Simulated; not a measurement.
# SiP+ (triplet): BLYP, r2SCAN over a scan of the distance Si1–P2, 6-31G

How well do these functionals follow the top wave-function level for SiP+ (triplet) over a scan of the distance Si1–P2?

Method: 6-31G, all electrons in the functionals; program: unnamed code, Gaussian basis.

Plan: BLYP, r2SCAN, at 1.756 Å; 1.992 Å; 2.217 Å; 2.390 Å; 2.728 Å; 3.135 Å; 3.504 Å; 4.157 Å; 4.793 Å; 5.978 Å; 7.515 Å.

20 further runs of the same task are left out: 2 for a known fault of the program, 17 that didn't finish, 1 set aside as unsound or not needed.

## Step 1: What is computed

The geometry derives from a PBE0/def2-TZVP stationary point (not a proven minimum). One bond is set to the value named and the two fragments are kept rigid.

2 atoms, charge 1, spin multiplicity 3.

Atoms are counted from 1 here; the program's logs count them from 0.

Bond lengths: Si1–P2 2.217 Å.

Coordinates:

```xyz
2
PSi
Si    0.0000    0.0000    0.0000
P     0.0000    0.0000    2.2166
```

No dispersion term is added.

The geometry shown and the zero of energy belong to the point 2.217 Å. The yardstick, FCI, and other wave-function levels (R restricted, U unrestricted, valence and pair active spaces) come from earlier runs.

## Step 2: BLYP, 1.756 Å

Input file in.yaml:

```yaml
crystal:
  periodic: [false, false, false]
  atoms:
    - {symbol: Si, position_ang: [0.000000, 0.000000, 0.000000]}
    - {symbol: P, position_ang: [0.000000, 0.000000, 1.756000]}
basis:
  gaussian: {orbitals: 6-31G}
total_charge: 1
magnetization: {spin_polarized: true, initial_magnetization: 2}
hamiltonian: {xc: {name: BLYP}}
```

On the command line:

```bash
dft run in.yaml --threads 1 --pin off --events-out ev --progress --plain --max-ram 2393MiB
```

What it wrote:

```text
Functional definition: BLYP
  name "BLYP"
  cite "Becke, Phys. Rev. A 38, 3098 (1988) doi:10.1103/PhysRevA.38.3098"
  cite "Lee, Yang & Parr, Phys. Rev. B 37, 785 (1988) doi:10.1103/PhysRevB.37.785"
  parameter beta = 0.0042
  parameter a = 0.04918
  parameter b = 0.132
  parameter c = 0.2533
  parameter d = 0.349
  exchange = b88_x(beta = beta)
  correlation = lyp_c(a = a, b = b, c = c, d = d)
280 factors; integrals over basis functions are off by at most 8.9e-5 eV
mean field evaluation 1: about -17147.2067 eV, gradient 2.0e1 eV
mean field evaluation 2: about -17124.7122 eV, gradient 4.9e1 eV
mean field evaluation 4: about -17150.5877 eV, gradient 9.1e-1 eV
mean field evaluation 8: about -17150.5924 eV, gradient 5.0e-3 eV
mean field evaluation 16: about -17150.5953 eV, gradient 1.1e-2 eV
mean field evaluation 32: about -17150.3776 eV, gradient 3.6e0 eV
mean field -17150.59244846 eV, -630.2726473918 hartree, gradient 4.2e-5 eV, S^2 2.001028; 4 other end points of the search recorded, 0 dependent functions left out
reference -17150.59268203 eV, -630.2726559755 hartree; 15, 13 occupied and 11, 13 virtual orbitals, 280 factors
Total energy: -17150.59268203 eV, -630.2726559755 hartree
```

Run time: 1.3 s. Hardware: 1 thread of Arm Neoverse V2, shared host.

From the report: ⟨S²⟩ of the determinant 2.001 (pure triplet: 2.00).

## Step 3: BLYP, 1.992 Å

Changes to in.yaml since step 2:

```diff
@@ -4,3 +4,3 @@
     - {symbol: Si, position_ang: [0.000000, 0.000000, 0.000000]}
-    - {symbol: P, position_ang: [0.000000, 0.000000, 1.756000]}
+    - {symbol: P, position_ang: [0.000000, 0.000000, 1.992000]}
 basis:
```

The command is unchanged.

What it wrote:

```text
Functional definition: BLYP
  name "BLYP"
  cite "Becke, Phys. Rev. A 38, 3098 (1988) doi:10.1103/PhysRevA.38.3098"
  cite "Lee, Yang & Parr, Phys. Rev. B 37, 785 (1988) doi:10.1103/PhysRevB.37.785"
  parameter beta = 0.0042
  parameter a = 0.04918
  parameter b = 0.132
  parameter c = 0.2533
  parameter d = 0.349
  exchange = b88_x(beta = beta)
  correlation = lyp_c(a = a, b = b, c = c, d = d)
280 factors; integrals over basis functions are off by at most 1.2e-4 eV
mean field evaluation 1: about -17148.6965 eV, gradient 2.2e1 eV
mean field evaluation 2: about -17114.3176 eV, gradient 5.4e1 eV
mean field evaluation 4: about -17152.8918 eV, gradient 1.8e0 eV
mean field evaluation 8: about -17152.9166 eV, gradient 6.2e-2 eV
mean field evaluation 16: about -17152.9167 eV, gradient 1.2e-5 eV
mean field evaluation 32: about -17152.9167 eV, gradient 3.2e-6 eV
mean field -17152.91667765 eV, -630.3580612392 hartree, gradient 1.2e-5 eV, S^2 2.001929; 6 other end points of the search recorded, 0 dependent functions left out
reference -17152.91691463 eV, -630.3580699481 hartree; 15, 13 occupied and 11, 13 virtual orbitals, 280 factors
Total energy: -17152.91691463 eV, -630.3580699481 hartree
```

Run time: 1.4 s. Hardware: 1 thread of Arm Neoverse V2, shared host.

From the report: ⟨S²⟩ of the determinant 2.002 (pure triplet: 2.00).

## Step 4: BLYP, 2.217 Å

Changes to in.yaml since step 3:

```diff
@@ -4,3 +4,3 @@
     - {symbol: Si, position_ang: [0.000000, 0.000000, 0.000000]}
-    - {symbol: P, position_ang: [0.000000, 0.000000, 1.992000]}
+    - {symbol: P, position_ang: [0.000000, 0.000000, 2.216600]}
 basis:
```

Same command.

What it wrote:

```text
Functional definition: BLYP
  name "BLYP"
  cite "Becke, Phys. Rev. A 38, 3098 (1988) doi:10.1103/PhysRevA.38.3098"
  cite "Lee, Yang & Parr, Phys. Rev. B 37, 785 (1988) doi:10.1103/PhysRevB.37.785"
  parameter beta = 0.0042
  parameter a = 0.04918
  parameter b = 0.132
  parameter c = 0.2533
  parameter d = 0.349
  exchange = b88_x(beta = beta)
  correlation = lyp_c(a = a, b = b, c = c, d = d)
280 factors; integrals over basis functions are off by at most 1.2e-4 eV
mean field evaluation 1: about -17147.9649 eV, gradient 2.3e1 eV
mean field evaluation 2: about -17101.3568 eV, gradient 5.8e1 eV
mean field evaluation 4: about -17153.5235 eV, gradient 1.1e0 eV
mean field evaluation 8: about -17153.5343 eV, gradient 2.8e-2 eV
mean field evaluation 16: about -17147.9649 eV, gradient 2.3e1 eV
mean field evaluation 32: about -17153.3654 eV, gradient 2.5e-3 eV
mean field -17153.53430564 eV, -630.3807586490 hartree, gradient 9.6e-6 eV, S^2 2.001670; 4 other end points of the search recorded, 0 dependent functions left out
reference -17153.53453912 eV, -630.3807672293 hartree; 15, 13 occupied and 11, 13 virtual orbitals, 280 factors
Total energy: -17153.53453912 eV, -630.3807672293 hartree
```

Wall time 1.5 s (1 thread of Arm Neoverse V2, shared host).

From the report: ⟨S²⟩ of the determinant 2.002 (pure triplet: 2.00).

## Step 5: BLYP, 2.390 Å

Changes to in.yaml since step 4:

```diff
@@ -4,3 +4,3 @@
     - {symbol: Si, position_ang: [0.000000, 0.000000, 0.000000]}
-    - {symbol: P, position_ang: [0.000000, 0.000000, 2.216600]}
+    - {symbol: P, position_ang: [0.000000, 0.000000, 2.390000]}
 basis:
```

Same command.

What it wrote:

```text
Functional definition: BLYP
  name "BLYP"
  cite "Becke, Phys. Rev. A 38, 3098 (1988) doi:10.1103/PhysRevA.38.3098"
  cite "Lee, Yang & Parr, Phys. Rev. B 37, 785 (1988) doi:10.1103/PhysRevB.37.785"
  parameter beta = 0.0042
  parameter a = 0.04918
  parameter b = 0.132
  parameter c = 0.2533
  parameter d = 0.349
  exchange = b88_x(beta = beta)
  correlation = lyp_c(a = a, b = b, c = c, d = d)
280 factors; integrals over basis functions are off by at most 1.6e-4 eV
mean field evaluation 1: about -17150.8479 eV, gradient 1.7e1 eV
mean field evaluation 2: about -17110.4411 eV, gradient 5.4e1 eV
mean field evaluation 4: about -17153.6567 eV, gradient 2.7e0 eV
mean field evaluation 8: about -17153.7307 eV, gradient 2.3e-2 eV
mean field evaluation 16: about -17153.1386 eV, gradient 2.5e0 eV
mean field evaluation 32: about -17153.2368 eV, gradient 1.9e-3 eV
mean field -17153.73067165 eV, -630.3879749669 hartree, gradient 5.6e-6 eV, S^2 2.002225; 5 other end points of the search recorded, 0 dependent functions left out
reference -17153.73091057 eV, -630.3879837469 hartree; 15, 13 occupied and 11, 13 virtual orbitals, 280 factors
Total energy: -17153.73091057 eV, -630.3879837469 hartree
```

Run time: 1.3 s. Hardware: 1 thread of Arm Neoverse V2, shared host.

From the report: ⟨S²⟩ of the determinant 2.002 (pure triplet: 2.00).

From 2.217 Å: -0.196 eV.

## Step 6: BLYP, 2.728 Å

Changes to in.yaml since step 5:

```diff
@@ -4,3 +4,3 @@
     - {symbol: Si, position_ang: [0.000000, 0.000000, 0.000000]}
-    - {symbol: P, position_ang: [0.000000, 0.000000, 2.390000]}
+    - {symbol: P, position_ang: [0.000000, 0.000000, 2.728000]}
 basis:
```

Same command.

What it wrote, cut to the lines that bear on the results:

```text
Functional definition: BLYP
  name "BLYP"
  cite "Becke, Phys. Rev. A 38, 3098 (1988) doi:10.1103/PhysRevA.38.3098"
  cite "Lee, Yang & Parr, Phys. Rev. B 37, 785 (1988) doi:10.1103/PhysRevB.37.785"
[...]
280 factors; integrals over basis functions are off by at most 1.6e-4 eV
[...]
mean field -17153.44324950 eV, -630.3774123978 hartree, gradient 1.7e-5 eV, S^2 2.006439; 10 other end points of the search recorded, 0 dependent functions left out
reference -17153.44349593 eV, -630.3774214537 hartree; 15, 13 occupied and 11, 13 virtual orbitals, 280 factors
Total energy: -17153.44349593 eV, -630.3774214537 hartree
```

It took 2.4 s on 1 thread of Arm Neoverse V2, shared host.

From the report: ⟨S²⟩ of the determinant 2.006 (pure triplet: 2.00).

From 2.217 Å: +0.091 eV.

## Step 7: BLYP, 3.135 Å

Changes to in.yaml since step 6:

```diff
@@ -4,3 +4,3 @@
     - {symbol: Si, position_ang: [0.000000, 0.000000, 0.000000]}
-    - {symbol: P, position_ang: [0.000000, 0.000000, 2.728000]}
+    - {symbol: P, position_ang: [0.000000, 0.000000, 3.135000]}
 basis:
```

Launched as before.

What it wrote, cut to the lines that bear on the results:

```text
Functional definition: BLYP
  name "BLYP"
  cite "Becke, Phys. Rev. A 38, 3098 (1988) doi:10.1103/PhysRevA.38.3098"
  cite "Lee, Yang & Parr, Phys. Rev. B 37, 785 (1988) doi:10.1103/PhysRevB.37.785"
[...]
280 factors; integrals over basis functions are off by at most 1.2e-4 eV
[...]
mean field -17152.76451160 eV, -630.3524692400 hartree, gradient 1.6e-5 eV, S^2 2.041917; 15 other end points of the search recorded, 0 dependent functions left out
reference -17152.76476238 eV, -630.3524784557 hartree; 15, 13 occupied and 11, 13 virtual orbitals, 280 factors
Total energy: -17152.76476238 eV, -630.3524784557 hartree
```

It took 3.4 s on 1 thread of Arm Neoverse V2, shared host.

From the report: ⟨S²⟩ of the determinant 2.042 (pure triplet: 2.00).

From 2.217 Å: +0.770 eV.

## Step 8: BLYP, 3.504 Å

Changes to in.yaml since step 7:

```diff
@@ -4,3 +4,3 @@
     - {symbol: Si, position_ang: [0.000000, 0.000000, 0.000000]}
-    - {symbol: P, position_ang: [0.000000, 0.000000, 3.135000]}
+    - {symbol: P, position_ang: [0.000000, 0.000000, 3.504000]}
 basis:
```

Same command.

What it wrote, cut to the lines that bear on the results:

```text
Functional definition: BLYP
  name "BLYP"
  cite "Becke, Phys. Rev. A 38, 3098 (1988) doi:10.1103/PhysRevA.38.3098"
  cite "Lee, Yang & Parr, Phys. Rev. B 37, 785 (1988) doi:10.1103/PhysRevB.37.785"
[...]
280 factors; integrals over basis functions are off by at most 1.6e-4 eV
[...]
mean field -17152.22967440 eV, -630.3328143355 hartree, gradient 4.3e-6 eV, S^2 2.263771; 10 other end points of the search recorded, 0 dependent functions left out
reference -17152.22993052 eV, -630.3328237477 hartree; 15, 13 occupied and 11, 13 virtual orbitals, 280 factors
Total energy: -17152.22993052 eV, -630.3328237477 hartree
```

It took 3.2 s on 1 thread of Arm Neoverse V2, shared host.

From the report: ⟨S²⟩ of the determinant 2.264 (pure triplet: 2.00).

From 2.217 Å: +1.305 eV.

## Step 9: BLYP, 4.157 Å

Changes to in.yaml since step 8:

```diff
@@ -4,3 +4,3 @@
     - {symbol: Si, position_ang: [0.000000, 0.000000, 0.000000]}
-    - {symbol: P, position_ang: [0.000000, 0.000000, 3.504000]}
+    - {symbol: P, position_ang: [0.000000, 0.000000, 4.157000]}
 basis:
```

The command is unchanged.

What it wrote, cut to the lines that bear on the results:

```text
Functional definition: BLYP
  name "BLYP"
  cite "Becke, Phys. Rev. A 38, 3098 (1988) doi:10.1103/PhysRevA.38.3098"
  cite "Lee, Yang & Parr, Phys. Rev. B 37, 785 (1988) doi:10.1103/PhysRevB.37.785"
[...]
280 factors; integrals over basis functions are off by at most 1.8e-4 eV
[...]
mean field -17151.82266384 eV, -630.3178569733 hartree, gradient 8.5e-6 eV, S^2 2.921857; 21 other end points of the search recorded, 0 dependent functions left out
reference -17151.82294151 eV, -630.3178671772 hartree; 15, 13 occupied and 11, 13 virtual orbitals, 280 factors
Total energy: -17151.82294151 eV, -630.3178671772 hartree
```

It took 9 s on 1 thread of Arm Neoverse V2, shared host.

From the report: ⟨S²⟩ of the determinant 2.922 (pure triplet: 2.00). The determinant is far from a pure spin state, so its energy mixes those of several spin states (harmless only where they are near-degenerate, as at dissociation).

From 2.217 Å: +1.712 eV.

## Step 10: BLYP, 4.793 Å

Changes to in.yaml since step 9:

```diff
@@ -4,3 +4,3 @@
     - {symbol: Si, position_ang: [0.000000, 0.000000, 0.000000]}
-    - {symbol: P, position_ang: [0.000000, 0.000000, 4.157000]}
+    - {symbol: P, position_ang: [0.000000, 0.000000, 4.793000]}
 basis:
```

Same command.

What it wrote, cut to the lines that bear on the results:

```text
Functional definition: BLYP
  name "BLYP"
  cite "Becke, Phys. Rev. A 38, 3098 (1988) doi:10.1103/PhysRevA.38.3098"
  cite "Lee, Yang & Parr, Phys. Rev. B 37, 785 (1988) doi:10.1103/PhysRevB.37.785"
[...]
280 factors; integrals over basis functions are off by at most 2.9e-4 eV
[...]
mean field -17151.72051279 eV, -630.3141029914 hartree, gradient 7.4e-6 eV, S^2 2.998858; 22 other end points of the search recorded, 0 dependent functions left out
reference -17151.72080220 eV, -630.3141136268 hartree; 15, 13 occupied and 11, 13 virtual orbitals, 280 factors
Total energy: -17151.72080220 eV, -630.3141136268 hartree
```

It took 14 s on 1 thread of Arm Neoverse V2, shared host.

From the report: ⟨S²⟩ of the determinant 2.999 (pure triplet: 2.00). The determinant is far from a pure spin state, so its energy mixes those of several spin states (harmless only where they are near-degenerate, as at dissociation).

From 2.217 Å: +1.814 eV.

## Step 11: BLYP, 5.978 Å

Changes to in.yaml since step 10:

```diff
@@ -4,3 +4,3 @@
     - {symbol: Si, position_ang: [0.000000, 0.000000, 0.000000]}
-    - {symbol: P, position_ang: [0.000000, 0.000000, 4.793000]}
+    - {symbol: P, position_ang: [0.000000, 0.000000, 5.978000]}
 basis:
```

Same command.

What it wrote, cut to the lines that bear on the results:

```text
Functional definition: BLYP
  name "BLYP"
  cite "Becke, Phys. Rev. A 38, 3098 (1988) doi:10.1103/PhysRevA.38.3098"
  cite "Lee, Yang & Parr, Phys. Rev. B 37, 785 (1988) doi:10.1103/PhysRevB.37.785"
[...]
280 factors; integrals over basis functions are off by at most 2.8e-4 eV
[...]
mean field -17151.71456823 eV, -630.3138845327 hartree, gradient 7.6e-6 eV, S^2 2.997416; 15 other end points of the search recorded, 0 dependent functions left out
reference -17151.71488033 eV, -630.3138960021 hartree; 15, 13 occupied and 11, 13 virtual orbitals, 280 factors
Total energy: -17151.71488033 eV, -630.3138960021 hartree
```

Run time: 25 s. Hardware: 1 thread of Arm Neoverse V2, shared host.

From the report: ⟨S²⟩ of the determinant 2.997 (pure triplet: 2.00). The determinant is far from a pure spin state, so its energy mixes those of several spin states (harmless only where they are near-degenerate, as at dissociation).

From 2.217 Å: +1.820 eV.

## Step 12: BLYP, 7.515 Å

Changes to in.yaml since step 11:

```diff
@@ -4,3 +4,3 @@
     - {symbol: Si, position_ang: [0.000000, 0.000000, 0.000000]}
-    - {symbol: P, position_ang: [0.000000, 0.000000, 5.978000]}
+    - {symbol: P, position_ang: [0.000000, 0.000000, 7.515000]}
 basis:
```

The command is unchanged.

What it wrote, cut to the lines that bear on the results:

```text
Functional definition: BLYP
  name "BLYP"
  cite "Becke, Phys. Rev. A 38, 3098 (1988) doi:10.1103/PhysRevA.38.3098"
  cite "Lee, Yang & Parr, Phys. Rev. B 37, 785 (1988) doi:10.1103/PhysRevB.37.785"
[...]
280 factors; integrals over basis functions are off by at most 1.8e-4 eV
[...]
mean field -17151.79953684 eV, -630.3170070715 hartree, gradient 3.0e-7 eV, S^2 3.000293; 20 other end points of the search recorded, 0 dependent functions left out
reference -17151.79987727 eV, -630.3170195821 hartree; 15, 13 occupied and 11, 13 virtual orbitals, 280 factors
Total energy: -17151.79987727 eV, -630.3170195821 hartree
```

Run time: 40 s. Hardware: 1 thread of Arm Neoverse V2, shared host.

From the report: ⟨S²⟩ of the determinant 3.000 (pure triplet: 2.00). The determinant is far from a pure spin state, so its energy mixes those of several spin states (harmless only where they are near-degenerate, as at dissociation).

From 2.217 Å: +1.735 eV.

## Step 13: r2SCAN, 1.756 Å

Input file in.yaml:

```yaml
crystal:
  periodic: [false, false, false]
  atoms:
    - {symbol: Si, position_ang: [0.000000, 0.000000, 0.000000]}
    - {symbol: P, position_ang: [0.000000, 0.000000, 1.756000]}
basis:
  gaussian: {orbitals: 6-31G}
total_charge: 1
magnetization: {spin_polarized: true, initial_magnetization: 2}
hamiltonian: {xc: {name: r2SCAN}}
output: {forces: true}
```

Same command.

What it wrote, cut to the lines that bear on the results:

```text
Functional definition: r2SCAN
  name "r2SCAN"
  cite "Furness, Kaplan, Ning, Perdew & Sun, J. Phys. Chem. Lett. 11, 8208 (2020) doi:10.1021/acs.jpclett.0c02405"
  cite "Furness, Kaplan, Ning, Perdew & Sun, J. Phys. Chem. Lett. 11, 9248 (2020) doi:10.1021/acs.jpclett.0c03077"
  parent r2scan
[...]
280 factors; integrals over basis functions are off by at most 8.9e-5 eV
[...]
mean field -17148.68625614 eV, -630.2025961163 hartree, gradient 4.1e-5 eV, S^2 2.001924; 3 other end points of the search recorded, 0 dependent functions left out
[...]
reference -17148.68626598 eV, -630.2025964779 hartree; 15, 13 occupied and 11, 13 virtual orbitals, 280 factors
Total energy: -17148.68626598 eV, -630.2025964779 hartree
Atom 0 at     0.000000     0.000000     0.000000 Å, force    -0.000000    -0.000000   -16.436598 eV/Å
Atom 1 at     0.000000     0.000000     1.756000 Å, force     0.000000     0.000000    16.436598 eV/Å
Dipole moment:    -0.000000    -0.000000    -0.359252 e Å
```

Wall time 2.3 s (1 thread of Arm Neoverse V2, shared host).

From the report: ⟨S²⟩ of the determinant 2.002 (pure triplet: 2.00).

## Step 14: r2SCAN, 1.992 Å

Input file in.yaml:

```yaml
crystal:
  periodic: [false, false, false]
  atoms:
    - {symbol: Si, position_ang: [0.000000, 0.000000, 0.000000]}
    - {symbol: P, position_ang: [0.000000, 0.000000, 1.992000]}
basis:
  gaussian: {orbitals: 6-31G}
total_charge: 1
magnetization: {spin_polarized: true, initial_magnetization: 2}
hamiltonian: {xc: {name: r2SCAN}}
```

Launched as before.

What it wrote, cut to the lines that bear on the results:

```text
Functional definition: r2SCAN
  name "r2SCAN"
  cite "Furness, Kaplan, Ning, Perdew & Sun, J. Phys. Chem. Lett. 11, 8208 (2020) doi:10.1021/acs.jpclett.0c02405"
  cite "Furness, Kaplan, Ning, Perdew & Sun, J. Phys. Chem. Lett. 11, 9248 (2020) doi:10.1021/acs.jpclett.0c03077"
  parent r2scan
[...]
280 factors; integrals over basis functions are off by at most 1.2e-4 eV
[...]
mean field -17150.90635177 eV, -630.2841831257 hartree, gradient 1.5e-5 eV, S^2 2.004219; 8 other end points of the search recorded, 0 dependent functions left out
reference -17150.90636166 eV, -630.2841834892 hartree; 15, 13 occupied and 11, 13 virtual orbitals, 280 factors
Total energy: -17150.90636166 eV, -630.2841834892 hartree
```

Wall time 3.5 s (1 thread of Arm Neoverse V2, shared host).

From the report: ⟨S²⟩ of the determinant 2.004 (pure triplet: 2.00).

## Step 15: r2SCAN, 2.217 Å

Input file in.yaml:

```yaml
crystal:
  periodic: [false, false, false]
  atoms:
    - {symbol: Si, position_ang: [0.000000, 0.000000, 0.000000]}
    - {symbol: P, position_ang: [0.000000, 0.000000, 2.216600]}
basis:
  gaussian: {orbitals: 6-31G}
total_charge: 1
magnetization: {spin_polarized: true, initial_magnetization: 2}
hamiltonian: {xc: {name: r2SCAN}}
output: {forces: true}
```

Launched as before.

What it wrote, cut to the lines that bear on the results:

```text
Functional definition: r2SCAN
  name "r2SCAN"
  cite "Furness, Kaplan, Ning, Perdew & Sun, J. Phys. Chem. Lett. 11, 8208 (2020) doi:10.1021/acs.jpclett.0c02405"
  cite "Furness, Kaplan, Ning, Perdew & Sun, J. Phys. Chem. Lett. 11, 9248 (2020) doi:10.1021/acs.jpclett.0c03077"
  parent r2scan
[...]
280 factors; integrals over basis functions are off by at most 1.2e-4 eV
[...]
mean field -17151.40652449 eV, -630.3025641341 hartree, gradient 1.2e-6 eV, S^2 2.003972; 4 other end points of the search recorded, 0 dependent functions left out
[...]
reference -17151.40653451 eV, -630.3025645025 hartree; 15, 13 occupied and 11, 13 virtual orbitals, 280 factors
Total energy: -17151.40653451 eV, -630.3025645025 hartree
Atom 0 at     0.000000     0.000000     0.000000 Å, force    -0.000000     0.000000    -1.944825 eV/Å
Atom 1 at     0.000000     0.000000     2.216600 Å, force     0.000000    -0.000000     1.944825 eV/Å
Dipole moment:    -0.000000     0.000000    -0.372023 e Å
```

It took 6 s on 1 thread of Arm Neoverse V2, shared host.

From the report: ⟨S²⟩ of the determinant 2.004 (pure triplet: 2.00).

## Step 16: r2SCAN, 2.390 Å

Input file in.yaml:

```yaml
crystal:
  periodic: [false, false, false]
  atoms:
    - {symbol: Si, position_ang: [0.000000, 0.000000, 0.000000]}
    - {symbol: P, position_ang: [0.000000, 0.000000, 2.390000]}
basis:
  gaussian: {orbitals: 6-31G}
total_charge: 1
magnetization: {spin_polarized: true, initial_magnetization: 2}
hamiltonian: {xc: {name: r2SCAN}}
```

The command is unchanged.

What it wrote, cut to the lines that bear on the results:

```text
Functional definition: r2SCAN
  name "r2SCAN"
  cite "Furness, Kaplan, Ning, Perdew & Sun, J. Phys. Chem. Lett. 11, 8208 (2020) doi:10.1021/acs.jpclett.0c02405"
  cite "Furness, Kaplan, Ning, Perdew & Sun, J. Phys. Chem. Lett. 11, 9248 (2020) doi:10.1021/acs.jpclett.0c03077"
  parent r2scan
[...]
280 factors; integrals over basis functions are off by at most 1.6e-4 eV
[...]
mean field -17151.53650731 eV, -630.3073409148 hartree, gradient 6.4e-6 eV, S^2 2.005301; 6 other end points of the search recorded, 0 dependent functions left out
reference -17151.53651756 eV, -630.3073412913 hartree; 15, 13 occupied and 11, 13 virtual orbitals, 280 factors
Total energy: -17151.53651756 eV, -630.3073412913 hartree
```

Run time: 3.6 s. Hardware: 1 thread of Arm Neoverse V2, shared host.

From the report: ⟨S²⟩ of the determinant 2.005 (pure triplet: 2.00).

From 2.217 Å: -0.130 eV.

(Continued in part 2 of 2.)
